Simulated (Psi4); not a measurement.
# C2H2O (ethenone) at HF/3-21G

Aim: the vertical ionisation energy of C2H2O (ethenone) at HF/3-21G, from 2 runs. 

The calculation is run with Psi4 1.11.

6 further runs of the same task are left out: 5 that didn't finish, 1 set aside as unsound or not needed.

**Measured values to compare with.**

NIST CCCBDB quotes, for the gas: dipole moment 1.42 D.

The runs below are set against these values where they give the same quantity.

**1. The structure to begin with**

The species is C2H2O (5 atoms), meant as a singlet with charge 0. As SMILES, `C=C=O`. Geometry: relaxed at PBE0-D4/def2-TZVP.

Bond lengths: C1–C2 1.307 Å, C2–O3 1.156 Å, C1–H4 1.080 Å, C1–H5 1.080 Å. Angles: C1–C2–O3 180.0°, C2–C1–H4 119.5°, C2–C1–H5 119.5°, H4–C1–H5 121.1°.

**2. A single-point energy at HF/3-21G**

File c2h2o.inp:

```
memory 1600 MB

molecule mol {
  0 1
  C     -0.68370291     0.52723359    -0.51154886
  C      1.01157039    -0.81220429     0.68502572
  O      2.51144602    -1.99744051     1.74365030
  H     -2.27541923    -0.41063749    -1.37779932
  H     -0.46959694     2.55377588    -0.61756250
  units bohr
  symmetry c1
}

set {
  basis 3-21G
  puream true
  e_convergence 1e-09
  d_convergence 1e-08
  scf_type pk
}

result, w = energy('scf', return_wfn=True)
oeprop(w, 'LOWDIN_CHARGES', 'WIBERG_LOWDIN_INDICES', 'DIPOLE', title='SCF')
```

The run is started by

```
psi4 -n 1 c2h2o.inp c2h2o.out
```

c2h2o.out:

```text
[...]
  Running in c1 symmetry.
[...]
  Nuclear repulsion =   58.789494032139807
[...]
  Multiplicity = 1
[...]
  Nalpha       = 11
  Nbeta        = 11
[...]
    Number of basis functions: 31
[...]
   @RHF iter   1:  -150.81363328367729   -6.63975e-01   1.15941e-02 ADIIS/DIIS
[...]
   @RHF iter  12:  -150.87614503591490   -5.68434e-13   3.27056e-09 DIIS
[...]
    Orbital Energies [Eh]
    ---------------------
    Doubly Occupied:
       1A    -20.542962     2A    -11.335690     3A    -11.181791
       4A     -1.498789     5A     -1.055634     6A     -0.743226
       7A     -0.674449     8A     -0.659708     9A     -0.648528
      10A     -0.552412    11A     -0.356836
[...]
  @RHF Final Energy:  -150.87614503591490
   => Energetics <=
    Nuclear Repulsion Energy =             58.7894940321398067
    One-Electron Energy =                -320.8312276709116873
    Two-Electron Energy =                 111.1655886028569569
    Total Energy =                       -150.8761450359149023
[...]
 Multipole Moments:
 ------------------------------------------------------------------------------------
     Multipole            Electronic (a.u.)      Nuclear  (a.u.)        Total (a.u.)
 ------------------------------------------------------------------------------------
 L = 1.  Multiply by 2.5417464519 to convert [e a0] to [Debye]
 Dipole X            :          1.8668474           -2.3341817           -0.4673343
 Dipole Y            :         -1.4751069            1.8444125            0.3693056
 Dipole Z            :          1.3176663           -1.6474784           -0.3298121
 Magnitude           :                                                    0.6808554
[...]
```

It took 2.5 s on 1 thread of Intel Xeon Platinum 8259CL at 2.50GHz (Skylake/Cascade Lake), shared host; peak memory 0.18 GiB.

**3. The doublet cation: energy and gradient at UHF/3-21G**

File c2h2o.json:

```json
{
 "schema_name": "qcschema_input",
 "schema_version": 1,
 "molecule": {
  "schema_name": "qcschema_molecule",
  "schema_version": 2,
  "symbols": ["C", "C", "O", "H", "H"],
  "geometry": [-0.68370291, 0.52723359, -0.51154886, 1.01157039, -0.81220429, 0.68502572, 2.51144602, -1.99744051, 1.7436503, -2.27541923, -0.41063749, -1.37779932, -0.46959694, 2.55377588, -0.6175625],
  "molecular_charge": 1,
  "molecular_multiplicity": 2,
  "fix_symmetry": "c1"
 },
 "driver": "gradient",
 "model": {
  "method": "scf",
  "basis": "3-21G"
 },
 "keywords": {
  "reference": "uhf",
  "puream": true,
  "e_convergence": 1e-09,
  "d_convergence": 1e-08,
  "scf_type": "pk",
  "maxiter": 100
 }
}
```

The run is started by

```
psi4 --qcschema c2h2o.json -n 1 --memory 1600MB
```

stdout:

```text
[...]
  Running in c1 symmetry.
[...]
  Nuclear repulsion =   58.789494032139807
[...]
  Multiplicity = 2
[...]
  Nalpha       = 11
  Nbeta        = 10
[...]
    Number of basis functions: 31
[...]
   @UHF iter   1:  -150.48655741037663   -3.36899e-01   1.13064e-02 ADIIS/DIIS
[...]
   @UHF iter  18:  -150.56397701420701   -2.30216e-12   7.47554e-09 DIIS
[...]
   @S^2 Observed:                8.637407459E-01
[...]
    Orbital Energies [Eh]
    ---------------------
    Alpha Occupied:
       1A    -20.939716     2A    -11.663217     3A    -11.543528
       4A     -1.871350     5A     -1.415101     6A     -1.086340
       7A     -1.018902     8A     -1.007604     9A     -0.995920
      10A     -0.900353    11A     -0.744931
    Alpha Virtual:
      12A     -0.167407    13A     -0.094981    14A      0.020692
      15A      0.115458    16A      0.127223    17A      0.299534
      18A      0.603735    19A      0.631098    20A      0.661166
      21A      0.716932    22A      0.795378    23A      0.912489
      24A      1.003299    25A      1.048806    26A      1.263887
[...]
  @UHF Final Energy:  -150.56397701420701
   => Energetics <=
    Nuclear Repulsion Energy =             58.7894940321398067
    One-Electron Energy =                -313.4948719847662346
    Two-Electron Energy =                 104.1414009384194230
    Total Energy =                       -150.5639770142070120
  UHF NO Occupations:
  HONO-2 :    9  A 1.9897329
  HONO-1 :   10  A 1.9563363
[...]
 Multipole Moments:
 ------------------------------------------------------------------------------------
     Multipole            Electronic (a.u.)      Nuclear  (a.u.)        Total (a.u.)
 ------------------------------------------------------------------------------------
 L = 1.  Multiply by 2.5417464519 to convert [e a0] to [Debye]
 Dipole X            :          1.2920402           -2.3341817           -1.0421415
 Dipole Y            :         -1.0208877            1.8444125            0.8235248
 Dipole Z            :          0.9119354           -1.6474784           -0.7355430
 Magnitude           :                                                    1.5183134
[...]
  -Total Gradient:
     Atom            X                  Y                   Z
    ------   -----------------  -----------------  -----------------
       1        0.038176517320    -0.030219839565     0.026947443256
       2       -0.074133947493     0.058601253499    -0.052323938191
       3        0.034150622927    -0.026995021459     0.024103251488
       4        0.000283923243    -0.001718518006     0.000376807785
       5        0.001522884003     0.000332125530     0.000896435662
[...]
```

The result, in JSON:

```text
{
 "driver": "gradient",
 "model": {
  "method": "scf",
  "basis": "3-21G"
 },
 "success": true,
 "return_result": [0.03817651731989242, -0.030219839564655373, 0.026947443255551522, -0.0741339474932613, 0.05860125349890144, -0.052323938190897645, 0.0341506229270524, -0.026995021458963042, 0.024103251487671895, 0.00028392324251463874, -0.0017185180056690785, 0.00037680778536711146, 0.0015228840034217858, 0.0003321255302729531, 0.0008964356622302872],
 "properties": {
  "calcinfo_nbasis": 31,
  "calcinfo_nmo": 31,
  "calcinfo_nalpha": 11,
  "calcinfo_nbeta": 10,
  "calcinfo_natom": 5,
  "nuclear_repulsion_energy": 58.78949403213981,
  "return_energy": -150.563977014207,
  "return_gradient": [0.03817651731989242, -0.030219839564655373, 0.026947443255551522, -0.0741339474932613, 0.05860125349890144, -0.052323938190897645, 0.0341506229270524, -0.026995021458963042, 0.024103251487671895, 0.00028392324251463874, -0.0017185180056690785, 0.00037680778536711146, 0.0015228840034217858, 0.0003321255302729531, 0.0008964356622302872],
  "scf_one_electron_energy": -313.49487198476623,
  "scf_two_electron_energy": 104.14140093841942,
  "scf_dipole_moment": [-1.0421414943325842, 0.8235247522944908, -0.7355430200646402],
  "scf_total_energy": -150.563977014207,
  "scf_total_gradient": [0.03817651731989242, -0.030219839564655373, 0.026947443255551522, -0.0741339474932613, 0.05860125349890144, -0.052323938190897645, 0.0341506229270524, -0.026995021458963042, 0.024103251487671895, 0.00028392324251463874, -0.0017185180056690785, 0.00037680778536711146, 0.0015228840034217858, 0.0003321255302729531, 0.0008964356622302872],
  "scf_iterations": 18
 }
}
```

It took 2.8 s on 1 thread of Intel Xeon Platinum 8259CL at 2.50GHz (Skylake/Cascade Lake), shared host; peak memory 0.18 GiB.

**4. Outcome**

At HF/3-21G:

| quantity | value |
| --- | --- |
| singlet C2H2O: total energy | -150.87615 Eh |
| singlet C2H2O: dipole moment | 1.73 D |
| singlet C2H2O: HOMO energy | -9.71 eV |
| singlet C2H2O: LUMO energy | 3.76 eV |
| singlet C2H2O: HOMO–LUMO gap | 13.47 eV |
| doublet cation: total energy | -150.56398 Eh |
| doublet cation: HOMO energy (highest over α and β) | -20.27 eV |
| doublet cation: LUMO energy (lowest over α and β) | -7.30 eV |
| doublet cation: ⟨S²⟩ | 0.864 |
| doublet cation: largest force on an atom | 5.554 eV/Å |
| vertical ionisation energy (to the doublet cation) | 8.495 eV |

What this shows: The vertical ionisation energy comes to 8.49 eV (196 kcal/mol). The negative HOMO energy of the first species, 9.71 eV, lies 1.22 eV above that difference. At HF/3-21G: The measured dipole moment is 1.42 D (NIST CCCBDB); the computed value is 0.31 D (22 %) too high. ⟨S²⟩ (doublet cation) is 0.86 where a pure doublet has 0.75: the reference is spin-contaminated.
